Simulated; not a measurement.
Consider the following.

Cu3AsSe4:
```
Cu3AsSe4
1.0
   -2.78210     2.78210     5.52946
    2.78210    -2.78210     5.52946
    2.78210     2.78210    -5.52946
Cu As Se
3 1 4
Direct
  0.25000   0.75000   0.50000
  0.75000   0.25000   0.50000
  0.50000   0.50000   0.00000
  0.00000   0.00000   0.00000
  0.87497   0.38289   0.00000
  0.61711   0.61711   0.49208
  0.38289   0.87497   0.00000
  0.12503   0.12503   0.50792
```

This is the r²SCAN-relaxed structure.

Question: All from the unnamed program at the r²SCAN level (PAW), unless another level is named. Give the electronic character.

Answer: metallic (no gap).

Question: Give the density of states at the Fermi level.

Answer: 0.23 states/eV per atom (mean over ±0.08 eV).

Space group I-42m. The workflow started from a Materials Project entry (that database holds measured and hypothetical structures alike); the Crystallography Open Database copy checked does not list it. Its standing as an ambient phase is unchecked. The cell was relaxed with r²SCAN under the symmetry of its start; its stability against distortions is not shown here. The run is not spin-polarised. The measured gap is 0.88 eV (temperature not stated; phase assumed; as given in Sangtae Kim, Miso Lee, Changho Hong et al., Scientific Data (2020), doi:10.1038/s41597-020-00723-8), which this level misses. Spin–orbit coupling is left out wherever it is not named.

Potentials: the later of the program's two PAW sets.
